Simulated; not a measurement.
System: CaCl₂ (Pnnm, No. 58). Method: LDA (PAW).

Numerical settings: plane-wave cutoff 500 eV, 6×6×10 k mesh (along the axes of the cell as run), gaussian smearing 0.02 eV, scalar-relativistic PAW data made under PBE.

Cell (relaxed at this level):

```
CaCl2
1.0
    6.02391     0.00000     0.00000
    0.00000     6.30873     0.00000
    0.00000     0.00000     4.04699
Ca Cl
2 4
Direct
  0.50000   0.50000   0.50000
  0.00000   0.00000   0.00000
  0.75814   0.15437   0.50000
  0.24186   0.84563   0.50000
  0.25814   0.34563   0.00000
  0.74186   0.65437   0.00000
```

Task: Predict the band gap.

Result: 
* **band gap**: 5.18 eV (on the SCF k mesh)

Measured, for comparison: band gap 6.9 eV (temperature not stated, not corrected to a static lattice; as tabulated in Aguado et al. (1999), arXiv:cond-mat/9901145). Computed (rounded) less measured: band gap -1.72 eV.

Note: the volume lies 9 % below that of the published cell.

Computed values are for the static lattice.

The result took about 6 core-minutes (a rough figure).
